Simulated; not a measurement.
Bulk modulus B0 of some fcc solids

Method: PBE0 (plane waves, PAW). References are measured values corrected to a static lattice.

Values in GPa.

```csv
solid,reference,PBE0,error (%)
fcc Sr,12.5,10.7,-14.4
fcc Pt,289,270,-6.6
fcc Ir,365,397,+8.8
fcc Al,80.8 (77.1–82.0),83.2,+3.0
fcc Pd,195 (187–198),176,-9.7
fcc Au,182,148,-18.7
fcc Pb,47,43.5,-7.4
fcc Rh,271 (271–289),294,+8.5
fcc Ag,110 (104–111),85.7,-22
fcc Cu,144,130,-9.7
```

Over these 10 solids the mean error is -6.8 %, the mean absolute error 10.9 % (median 9.2 %), and the worst case fcc Ag at -22 %; the value is too low in 7 of 10 cases.

All these references are brought to a static lattice.

Spin–orbit coupling is left out, also for the solids with elements from indium on (fcc Pt, fcc Ir, fcc Au, fcc Pb); its size isn't shown.

Brackets give the range of our sources, which can hold other temperatures.

Differences are worked out from the printed values.

Each level is taken at its own relaxed cell. The fcc Sr value is rough: the fit of energies gives 10.7 GPa, the fit of pressures 10.2 GPa, and both give a negative pressure derivative of B0. The program's density-functional and Hartree–Fock values are scalar-relativistic unless marked +SOC, with PAW data made under PBE.

The program's runs of these crystals have no spin polarisation. A magnetic state wasn't tried for fcc Pt, fcc Pd, fcc Rh with meta-GGA or hybrid levels, which favour moments.

Not in this set, of the fcc solids with a reference value in our tables and a result at some level: 1 for sources at odds; 1 for no value at PBE0 (not run, a failed fit, an unstable or unbound cell, or a value held back for tests). These can be a level's worst cases. Values held back for tests aren't counted. Layered and molecular crystals are counted apart. The metals Ce to Yb are counted apart.

References as tabulated in Levämäki et al. (2014), arXiv:1402.3671; Mejia-Rodriguez and Trickey (2018), arXiv:1807.09216; doi:10.1021/acs.jctc.3c00612.
